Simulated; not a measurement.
# CHNa (triplet): PBE, revPBE, r2SCAN, PBE0 over a scan of the scale of all distances, cc-pVDZ

Aim: run CHNa (triplet) with these functionals over a scan of the scale of all distances, and hold them against the top wave-function level at the same points.

Computed with an electronic-structure code, Gaussian basis. Level: cc-pVDZ, all electrons in the functionals.

Plan: PBE, revPBE, r2SCAN, PBE0, at 0.893; 1.000; 1.099; 1.290; 1.513; 1.723; 1.963; 2.406.

29 further runs of the same task are left out: 16 for a known fault of the program, 10 that didn't finish, 3 set aside as unsound or not needed. Runs told in other sessions of the task aren't counted.

### Step 1. What is computed

The geometry derives from a PBE0/def2-TZVP stationary point (not a proven minimum). All distances are scaled together.

3 atoms, charge 0, spin multiplicity 3.

Atoms are counted from 1 here; the program's logs count them from 0.

Bond lengths: C1–Na2 2.190 Å, C1–H3 1.102 Å. Angles: Na2–C1–H3 180.0°.

Coordinates:

```
C     0.0000    0.0000    0.3627
Na    0.0000    0.0000   -1.8275
H     0.0000    0.0000    1.4647
```

No dispersion term is added.

The geometry shown and the zero of energy belong to the point 1.000. The yardstick, FCI, and other wave-function levels (R restricted, U unrestricted, valence and pair active spaces) come from earlier runs.

### Step 2. PBE, 0.893

Input file in.yaml:

```yaml
crystal:
  periodic: [false, false, false]
  atoms:
    - {symbol: C, position_ang: [0.000000, 0.000000, 0.323924]}
    - {symbol: Na, position_ang: [0.000000, 0.000000, -1.631942]}
    - {symbol: H, position_ang: [0.000000, 0.000000, 1.308018]}
basis:
  gaussian: {orbitals: cc-pVDZ}
magnetization: {spin_polarized: true, initial_magnetization: 2}
hamiltonian: {xc: {name: PBE}}
output: {orbitals: {seedname: orbitals}}
```

Command:

```
> dft run in.yaml --threads 1 --pin off --events-out ev --progress --plain --max-ram 2393MiB
```

Output, shortened:

```text
Functional definition: PBE
  name "PBE"
  cite "Perdew, Burke & Ernzerhof, Phys. Rev. Lett. 77, 3865 (1996) doi:10.1103/PhysRevLett.77.3865"
  parent pbe
[...]
344 factors; integrals over basis functions are off by at most 3.8e-4 eV
[...]
mean field -5459.79897317 eV, -200.6439114794 hartree, gradient 7.1e-6 eV, S^2 2.008806; 3 other end points of the search recorded, 0 dependent functions left out
reference -5459.79904132 eV, -200.6439139839 hartree; 10, 8 occupied and 27, 29 virtual orbitals, 344 factors
Total energy: -5459.79904132 eV, -200.6439139839 hartree
```

Wall time 1.8 s (1 thread of Arm Neoverse V2, shared host).

From the report: ⟨S²⟩ of the determinant 2.009 (pure triplet: 2.00).

### Step 3. PBE, 1.000

Input file in.yaml:

```yaml
crystal:
  periodic: [false, false, false]
  atoms:
    - {symbol: C, position_ang: [0.000000, 0.000000, 0.362737]}
    - {symbol: Na, position_ang: [0.000000, 0.000000, -1.827483]}
    - {symbol: H, position_ang: [0.000000, 0.000000, 1.464746]}
basis:
  gaussian: {orbitals: cc-pVDZ}
magnetization: {spin_polarized: true, initial_magnetization: 2}
hamiltonian: {xc: {name: PBE}}
output: {orbitals: {seedname: orbitals}}
```

The command is unchanged.

Output, shortened:

```text
Functional definition: PBE
  name "PBE"
  cite "Perdew, Burke & Ernzerhof, Phys. Rev. Lett. 77, 3865 (1996) doi:10.1103/PhysRevLett.77.3865"
  parent pbe
[...]
344 factors; integrals over basis functions are off by at most 8.8e-4 eV
[...]
mean field -5460.45924255 eV, -200.6681759317 hartree, gradient 7.3e-5 eV, S^2 2.010211; 3 other end points of the search recorded, 0 dependent functions left out
reference -5460.45930764 eV, -200.6681783234 hartree; 10, 8 occupied and 27, 29 virtual orbitals, 344 factors
Total energy: -5460.45930764 eV, -200.6681783234 hartree
```

It took 1.6 s on 1 thread of Arm Neoverse V2, shared host.

From the report: ⟨S²⟩ of the determinant 2.010 (pure triplet: 2.00).

### Step 4. PBE, 1.099

Input file in.yaml:

```yaml
crystal:
  periodic: [false, false, false]
  atoms:
    - {symbol: C, position_ang: [0.000000, 0.000000, 0.398648]}
    - {symbol: Na, position_ang: [0.000000, 0.000000, -2.008404]}
    - {symbol: H, position_ang: [0.000000, 0.000000, 1.609756]}
basis:
  gaussian: {orbitals: cc-pVDZ}
magnetization: {spin_polarized: true, initial_magnetization: 2}
hamiltonian: {xc: {name: PBE}}
output: {orbitals: {seedname: orbitals}}
```

The command is unchanged.

Output, shortened:

```text
Functional definition: PBE
  name "PBE"
  cite "Perdew, Burke & Ernzerhof, Phys. Rev. Lett. 77, 3865 (1996) doi:10.1103/PhysRevLett.77.3865"
  parent pbe
[...]
346 factors; integrals over basis functions are off by at most 4.9e-4 eV
[...]
mean field -5460.26167123 eV, -200.6609153196 hartree, gradient 8.1e-6 eV, S^2 2.012494; 4 other end points of the search recorded, 0 dependent functions left out
reference -5460.26173416 eV, -200.6609176321 hartree; 10, 8 occupied and 27, 29 virtual orbitals, 346 factors
Total energy: -5460.26173416 eV, -200.6609176321 hartree
```

It took 1.8 s on 1 thread of Arm Neoverse V2, shared host.

From the report: ⟨S²⟩ of the determinant 2.012 (pure triplet: 2.00).

From 1.000: +0.198 eV.

### Step 5. PBE, 1.290

Input file in.yaml:

```yaml
crystal:
  periodic: [false, false, false]
  atoms:
    - {symbol: C, position_ang: [0.000000, 0.000000, 0.467931]}
    - {symbol: Na, position_ang: [0.000000, 0.000000, -2.357453]}
    - {symbol: H, position_ang: [0.000000, 0.000000, 1.889522]}
basis:
  gaussian: {orbitals: cc-pVDZ}
magnetization: {spin_polarized: true, initial_magnetization: 2}
hamiltonian: {xc: {name: PBE}}
output: {orbitals: {seedname: orbitals}}
```

Launched as before.

Output, shortened:

```text
Functional definition: PBE
  name "PBE"
  cite "Perdew, Burke & Ernzerhof, Phys. Rev. Lett. 77, 3865 (1996) doi:10.1103/PhysRevLett.77.3865"
  parent pbe
[...]
344 factors; integrals over basis functions are off by at most 1.3e-3 eV
[...]
mean field -5459.08529230 eV, -200.6176841912 hartree, gradient 7.5e-6 eV, S^2 2.012381; 11 other end points of the search recorded, 0 dependent functions left out
reference -5459.08535444 eV, -200.6176864746 hartree; 10, 8 occupied and 27, 29 virtual orbitals, 344 factors
Total energy: -5459.08535444 eV, -200.6176864746 hartree
```

It took 5.5 s on 1 thread of Arm Neoverse V2, shared host.

From the report: ⟨S²⟩ of the determinant 2.012 (pure triplet: 2.00).

From 1.000: +1.374 eV.

### Step 6. PBE, 1.513

Input file in.yaml:

```yaml
crystal:
  periodic: [false, false, false]
  atoms:
    - {symbol: C, position_ang: [0.000000, 0.000000, 0.548821]}
    - {symbol: Na, position_ang: [0.000000, 0.000000, -2.764982]}
    - {symbol: H, position_ang: [0.000000, 0.000000, 2.216161]}
basis:
  gaussian: {orbitals: cc-pVDZ}
magnetization: {spin_polarized: true, initial_magnetization: 2}
hamiltonian: {xc: {name: PBE}}
output: {orbitals: {seedname: orbitals}}
```

Same command.

Output, shortened:

```text
Functional definition: PBE
  name "PBE"
  cite "Perdew, Burke & Ernzerhof, Phys. Rev. Lett. 77, 3865 (1996) doi:10.1103/PhysRevLett.77.3865"
  parent pbe
[...]
346 factors; integrals over basis functions are off by at most 1.4e-3 eV
[...]
mean field -5457.68266675 eV, -200.5661386529 hartree, gradient 4.7e-5 eV, S^2 2.012901; 10 other end points of the search recorded, 0 dependent functions left out
reference -5457.68273208 eV, -200.5661410538 hartree; 10, 8 occupied and 27, 29 virtual orbitals, 346 factors
Total energy: -5457.68273208 eV, -200.5661410538 hartree
```

It took 5.5 s on 1 thread of Arm Neoverse V2, shared host.

From the report: ⟨S²⟩ of the determinant 2.013 (pure triplet: 2.00).

From 1.000: +2.777 eV.

### Step 7. PBE, 1.723

Input file in.yaml:

```yaml
crystal:
  periodic: [false, false, false]
  atoms:
    - {symbol: C, position_ang: [0.000000, 0.000000, 0.624996]}
    - {symbol: Na, position_ang: [0.000000, 0.000000, -3.148753]}
    - {symbol: H, position_ang: [0.000000, 0.000000, 2.523757]}
basis:
  gaussian: {orbitals: cc-pVDZ}
magnetization: {spin_polarized: true, initial_magnetization: 2}
hamiltonian: {xc: {name: PBE}}
output: {orbitals: {seedname: orbitals}}
```

The command is unchanged.

Output, shortened:

```text
Functional definition: PBE
  name "PBE"
  cite "Perdew, Burke & Ernzerhof, Phys. Rev. Lett. 77, 3865 (1996) doi:10.1103/PhysRevLett.77.3865"
  parent pbe
[...]
345 factors; integrals over basis functions are off by at most 9.0e-4 eV
[...]
mean field -5456.64886465 eV, -200.5281471264 hartree, gradient 1.7e-5 eV, S^2 2.042672; 12 other end points of the search recorded, 0 dependent functions left out
reference -5456.64892874 eV, -200.5281494818 hartree; 10, 8 occupied and 27, 29 virtual orbitals, 345 factors
Total energy: -5456.64892874 eV, -200.5281494818 hartree
```

Wall time 6.5 s (1 thread of Arm Neoverse V2, shared host).

From the report: ⟨S²⟩ of the determinant 2.043 (pure triplet: 2.00).

From 1.000: +3.810 eV.

### Step 8. PBE, 1.963

Input file in.yaml:

```yaml
crystal:
  periodic: [false, false, false]
  atoms:
    - {symbol: C, position_ang: [0.000000, 0.000000, 0.712053]}
    - {symbol: Na, position_ang: [0.000000, 0.000000, -3.587349]}
    - {symbol: H, position_ang: [0.000000, 0.000000, 2.875296]}
basis:
  gaussian: {orbitals: cc-pVDZ}
magnetization: {spin_polarized: true, initial_magnetization: 2}
hamiltonian: {xc: {name: PBE}}
output: {orbitals: {seedname: orbitals}}
```

Launched as before.

Output, shortened:

```text
Functional definition: PBE
  name "PBE"
  cite "Perdew, Burke & Ernzerhof, Phys. Rev. Lett. 77, 3865 (1996) doi:10.1103/PhysRevLett.77.3865"
  parent pbe
[...]
342 factors; integrals over basis functions are off by at most 2.1e-3 eV
[...]
mean field -5455.80441993 eV, -200.4971143553 hartree, gradient 9.5e-6 eV, S^2 2.263074; 14 other end points of the search recorded, 0 dependent functions left out
reference -5455.80448359 eV, -200.4971166949 hartree; 10, 8 occupied and 27, 29 virtual orbitals, 342 factors
Total energy: -5455.80448359 eV, -200.4971166949 hartree
```

Wall time 10 s (1 thread of Arm Neoverse V2, shared host).

From the report: ⟨S²⟩ of the determinant 2.263 (pure triplet: 2.00).

From 1.000: +4.655 eV.

### Step 9. PBE, 2.406

Input file in.yaml:

```yaml
crystal:
  periodic: [false, false, false]
  atoms:
    - {symbol: C, position_ang: [0.000000, 0.000000, 0.872745]}
    - {symbol: Na, position_ang: [0.000000, 0.000000, -4.396924]}
    - {symbol: H, position_ang: [0.000000, 0.000000, 3.524179]}
basis:
  gaussian: {orbitals: cc-pVDZ}
magnetization: {spin_polarized: true, initial_magnetization: 2}
hamiltonian: {xc: {name: PBE}}
output: {orbitals: {seedname: orbitals}}
```

The command is unchanged.

Output, shortened:

```text
Functional definition: PBE
  name "PBE"
  cite "Perdew, Burke & Ernzerhof, Phys. Rev. Lett. 77, 3865 (1996) doi:10.1103/PhysRevLett.77.3865"
  parent pbe
[...]
344 factors; integrals over basis functions are off by at most 6.5e-4 eV
[...]
mean field -5455.05940473 eV, -200.4697355517 hartree, gradient 1.3e-5 eV, S^2 2.746719; 19 other end points of the search recorded, 0 dependent functions left out
reference -5455.05947144 eV, -200.4697380032 hartree; 10, 8 occupied and 27, 29 virtual orbitals, 344 factors
Total energy: -5455.05947144 eV, -200.4697380032 hartree
```

It took 11 s on 1 thread of Arm Neoverse V2, shared host.

From the report: ⟨S²⟩ of the determinant 2.747 (pure triplet: 2.00). The determinant of PBE (⟨S²⟩ 2.75) is far from a pure spin state, so its energy mixes those of several spin states; that is harmless only where they are near-degenerate.

From 1.000: +5.400 eV.

### Step 10. revPBE, 0.893

Input file in.yaml:

```yaml
crystal:
  periodic: [false, false, false]
  atoms:
    - {symbol: C, position_ang: [0.000000, 0.000000, 0.323924]}
    - {symbol: Na, position_ang: [0.000000, 0.000000, -1.631942]}
    - {symbol: H, position_ang: [0.000000, 0.000000, 1.308018]}
basis:
  gaussian: {orbitals: cc-pVDZ}
magnetization: {spin_polarized: true, initial_magnetization: 2}
hamiltonian: {xc: {name: revPBE}}
```

The command is unchanged.

Output, shortened:

```text
Functional definition: revPBE
  name "revPBE"
  cite "Zhang & Yang, Phys. Rev. Lett. 80, 890 (1998) doi:10.1103/PhysRevLett.80.890"
  cite "Perdew, Burke & Ernzerhof, Phys. Rev. Lett. 77, 3865 (1996) doi:10.1103/PhysRevLett.77.3865"
[...]
344 factors; integrals over basis functions are off by at most 3.8e-4 eV
[...]
mean field -5463.14926505 eV, -200.7670324349 hartree, gradient 7.2e-5 eV, S^2 2.009090; 3 other end points of the search recorded, 0 dependent functions left out
reference -5463.14934871 eV, -200.7670355095 hartree; 10, 8 occupied and 27, 29 virtual orbitals, 344 factors
Total energy: -5463.14934871 eV, -200.7670355095 hartree
```

It took 1.6 s on 1 thread of Arm Neoverse V2, shared host.

From the report: ⟨S²⟩ of the determinant 2.009 (pure triplet: 2.00).

### Step 11. revPBE, 1.000

Input file in.yaml:

```yaml
crystal:
  periodic: [false, false, false]
  atoms:
    - {symbol: C, position_ang: [0.000000, 0.000000, 0.362737]}
    - {symbol: Na, position_ang: [0.000000, 0.000000, -1.827483]}
    - {symbol: H, position_ang: [0.000000, 0.000000, 1.464746]}
basis:
  gaussian: {orbitals: cc-pVDZ}
magnetization: {spin_polarized: true, initial_magnetization: 2}
hamiltonian: {xc: {name: revPBE}}
```

Launched as before.

Output, shortened:

```text
Functional definition: revPBE
  name "revPBE"
  cite "Zhang & Yang, Phys. Rev. Lett. 80, 890 (1998) doi:10.1103/PhysRevLett.80.890"
  cite "Perdew, Burke & Ernzerhof, Phys. Rev. Lett. 77, 3865 (1996) doi:10.1103/PhysRevLett.77.3865"
[...]
344 factors; integrals over basis functions are off by at most 8.8e-4 eV
[...]
mean field -5463.84940043 eV, -200.7927619356 hartree, gradient 7.5e-6 eV, S^2 2.010568; 3 other end points of the search recorded, 0 dependent functions left out
reference -5463.84948050 eV, -200.7927648781 hartree; 10, 8 occupied and 27, 29 virtual orbitals, 344 factors
Total energy: -5463.84948050 eV, -200.7927648781 hartree
```

Wall time 1.7 s (1 thread of Arm Neoverse V2, shared host).

From the report: ⟨S²⟩ of the determinant 2.011 (pure triplet: 2.00).

### Step 12. revPBE, 1.099

Input file in.yaml:

```yaml
crystal:
  periodic: [false, false, false]
  atoms:
    - {symbol: C, position_ang: [0.000000, 0.000000, 0.398648]}
    - {symbol: Na, position_ang: [0.000000, 0.000000, -2.008404]}
    - {symbol: H, position_ang: [0.000000, 0.000000, 1.609756]}
basis:
  gaussian: {orbitals: cc-pVDZ}
magnetization: {spin_polarized: true, initial_magnetization: 2}
hamiltonian: {xc: {name: revPBE}}
```

The command is unchanged.

Output, shortened:

```text
Functional definition: revPBE
  name "revPBE"
  cite "Zhang & Yang, Phys. Rev. Lett. 80, 890 (1998) doi:10.1103/PhysRevLett.80.890"
  cite "Perdew, Burke & Ernzerhof, Phys. Rev. Lett. 77, 3865 (1996) doi:10.1103/PhysRevLett.77.3865"
[...]
346 factors; integrals over basis functions are off by at most 4.9e-4 eV
[...]
mean field -5463.67932628 eV, -200.7865118261 hartree, gradient 6.4e-6 eV, S^2 2.012860; 4 other end points of the search recorded, 0 dependent functions left out
reference -5463.67940387 eV, -200.7865146774 hartree; 10, 8 occupied and 27, 29 virtual orbitals, 346 factors
Total energy: -5463.67940387 eV, -200.7865146774 hartree
```

Wall time 2 s (1 thread of Arm Neoverse V2, shared host).

From the report: ⟨S²⟩ of the determinant 2.013 (pure triplet: 2.00).

From 1.000: +0.170 eV.

### Step 13. revPBE, 1.290

Input file in.yaml:

```yaml
crystal:
  periodic: [false, false, false]
  atoms:
    - {symbol: C, position_ang: [0.000000, 0.000000, 0.467931]}
    - {symbol: Na, position_ang: [0.000000, 0.000000, -2.357453]}
    - {symbol: H, position_ang: [0.000000, 0.000000, 1.889522]}
basis:
  gaussian: {orbitals: cc-pVDZ}
magnetization: {spin_polarized: true, initial_magnetization: 2}
hamiltonian: {xc: {name: revPBE}}
```

Launched as before.

Output, shortened:

```text
Functional definition: revPBE
  name "revPBE"
  cite "Zhang & Yang, Phys. Rev. Lett. 80, 890 (1998) doi:10.1103/PhysRevLett.80.890"
  cite "Perdew, Burke & Ernzerhof, Phys. Rev. Lett. 77, 3865 (1996) doi:10.1103/PhysRevLett.77.3865"
[...]
344 factors; integrals over basis functions are off by at most 1.3e-3 eV
[...]
mean field -5462.54282400 eV, -200.7447461374 hartree, gradient 3.5e-6 eV, S^2 2.013219; 10 other end points of the search recorded, 0 dependent functions left out
reference -5462.54290086 eV, -200.7447489621 hartree; 10, 8 occupied and 27, 29 virtual orbitals, 344 factors
Total energy: -5462.54290086 eV, -200.7447489621 hartree
```

It took 4.5 s on 1 thread of Arm Neoverse V2, shared host.

From the report: ⟨S²⟩ of the determinant 2.013 (pure triplet: 2.00).

From 1.000: +1.307 eV.

### Step 14. revPBE, 1.513

Input file in.yaml:

```yaml
crystal:
  periodic: [false, false, false]
  atoms:
    - {symbol: C, position_ang: [0.000000, 0.000000, 0.548821]}
    - {symbol: Na, position_ang: [0.000000, 0.000000, -2.764982]}
    - {symbol: H, position_ang: [0.000000, 0.000000, 2.216161]}
basis:
  gaussian: {orbitals: cc-pVDZ}
magnetization: {spin_polarized: true, initial_magnetization: 2}
hamiltonian: {xc: {name: revPBE}}
```

Same command.

Output, shortened:

```text
Functional definition: revPBE
  name "revPBE"
  cite "Zhang & Yang, Phys. Rev. Lett. 80, 890 (1998) doi:10.1103/PhysRevLett.80.890"
  cite "Perdew, Burke & Ernzerhof, Phys. Rev. Lett. 77, 3865 (1996) doi:10.1103/PhysRevLett.77.3865"
[...]
346 factors; integrals over basis functions are off by at most 1.4e-3 eV
[...]
mean field -5461.17011321 eV, -200.6942999465 hartree, gradient 4.3e-5 eV, S^2 2.012548; 11 other end points of the search recorded, 0 dependent functions left out
reference -5461.17019347 eV, -200.6943028958 hartree; 10, 8 occupied and 27, 29 virtual orbitals, 346 factors
Total energy: -5461.17019347 eV, -200.6943028958 hartree
```

Run time: 5.5 s. Hardware: 1 thread of Arm Neoverse V2, shared host.

From the report: ⟨S²⟩ of the determinant 2.013 (pure triplet: 2.00).

From 1.000: +2.679 eV.

### Step 15. revPBE, 1.723

Input file in.yaml:

```yaml
crystal:
  periodic: [false, false, false]
  atoms:
    - {symbol: C, position_ang: [0.000000, 0.000000, 0.624996]}
    - {symbol: Na, position_ang: [0.000000, 0.000000, -3.148753]}
    - {symbol: H, position_ang: [0.000000, 0.000000, 2.523757]}
basis:
  gaussian: {orbitals: cc-pVDZ}
magnetization: {spin_polarized: true, initial_magnetization: 2}
hamiltonian: {xc: {name: revPBE}}
```

The command is unchanged.

Output, shortened:

```text
Functional definition: revPBE
  name "revPBE"
  cite "Zhang & Yang, Phys. Rev. Lett. 80, 890 (1998) doi:10.1103/PhysRevLett.80.890"
  cite "Perdew, Burke & Ernzerhof, Phys. Rev. Lett. 77, 3865 (1996) doi:10.1103/PhysRevLett.77.3865"
[...]
345 factors; integrals over basis functions are off by at most 9.0e-4 eV
[...]
mean field -5460.15435750 eV, -200.6569716127 hartree, gradient 1.7e-5 eV, S^2 2.039397; 12 other end points of the search recorded, 0 dependent functions left out
reference -5460.15443634 eV, -200.6569745099 hartree; 10, 8 occupied and 27, 29 virtual orbitals, 345 factors
Total energy: -5460.15443634 eV, -200.6569745099 hartree
```

Run time: 6 s. Hardware: 1 thread of Arm Neoverse V2, shared host.

From the report: ⟨S²⟩ of the determinant 2.039 (pure triplet: 2.00).

From 1.000: +3.695 eV.

### Step 16. revPBE, 1.963

Input file in.yaml:

```yaml
crystal:
  periodic: [false, false, false]
  atoms:
    - {symbol: C, position_ang: [0.000000, 0.000000, 0.712053]}
    - {symbol: Na, position_ang: [0.000000, 0.000000, -3.587349]}
    - {symbol: H, position_ang: [0.000000, 0.000000, 2.875296]}
basis:
  gaussian: {orbitals: cc-pVDZ}
magnetization: {spin_polarized: true, initial_magnetization: 2}
hamiltonian: {xc: {name: revPBE}}
```

Launched as before.

Output, shortened:

```text
Functional definition: revPBE
  name "revPBE"
  cite "Zhang & Yang, Phys. Rev. Lett. 80, 890 (1998) doi:10.1103/PhysRevLett.80.890"
  cite "Perdew, Burke & Ernzerhof, Phys. Rev. Lett. 77, 3865 (1996) doi:10.1103/PhysRevLett.77.3865"
[...]
342 factors; integrals over basis functions are off by at most 2.1e-3 eV
[...]
mean field -5459.32401323 eV, -200.6264570233 hartree, gradient 8.9e-6 eV, S^2 2.254665; 24 other end points of the search recorded, 0 dependent functions left out
reference -5459.32409151 eV, -200.6264599003 hartree; 10, 8 occupied and 27, 29 virtual orbitals, 342 factors
Total energy: -5459.32409151 eV, -200.6264599003 hartree
```

It took 10 s on 1 thread of Arm Neoverse V2, shared host.

From the report: ⟨S²⟩ of the determinant 2.255 (pure triplet: 2.00).

From 1.000: +4.525 eV.

### Step 17. revPBE, 2.406

Input file in.yaml:

```yaml
crystal:
  periodic: [false, false, false]
  atoms:
    - {symbol: C, position_ang: [0.000000, 0.000000, 0.872745]}
    - {symbol: Na, position_ang: [0.000000, 0.000000, -4.396924]}
    - {symbol: H, position_ang: [0.000000, 0.000000, 3.524179]}
basis:
  gaussian: {orbitals: cc-pVDZ}
magnetization: {spin_polarized: true, initial_magnetization: 2}
hamiltonian: {xc: {name: revPBE}}
```

The command is unchanged.

Output, shortened:

```text
Functional definition: revPBE
  name "revPBE"
  cite "Zhang & Yang, Phys. Rev. Lett. 80, 890 (1998) doi:10.1103/PhysRevLett.80.890"
  cite "Perdew, Burke & Ernzerhof, Phys. Rev. Lett. 77, 3865 (1996) doi:10.1103/PhysRevLett.77.3865"
[...]
344 factors; integrals over basis functions are off by at most 6.5e-4 eV
[...]
mean field -5458.59828415 eV, -200.5997869718 hartree, gradient 1.9e-6 eV, S^2 2.738981; 21 other end points of the search recorded, 0 dependent functions left out
reference -5458.59836617 eV, -200.5997899857 hartree; 10, 8 occupied and 27, 29 virtual orbitals, 344 factors
Total energy: -5458.59836617 eV, -200.5997899857 hartree
```

Wall time 11 s (1 thread of Arm Neoverse V2, shared host).

From the report: ⟨S²⟩ of the determinant 2.739 (pure triplet: 2.00). The determinant of revPBE (⟨S²⟩ 2.74) is far from a pure spin state, so its energy mixes those of several spin states; that is harmless only where they are near-degenerate.

From 1.000: +5.251 eV.

(Part 1 of 3 ends here.)
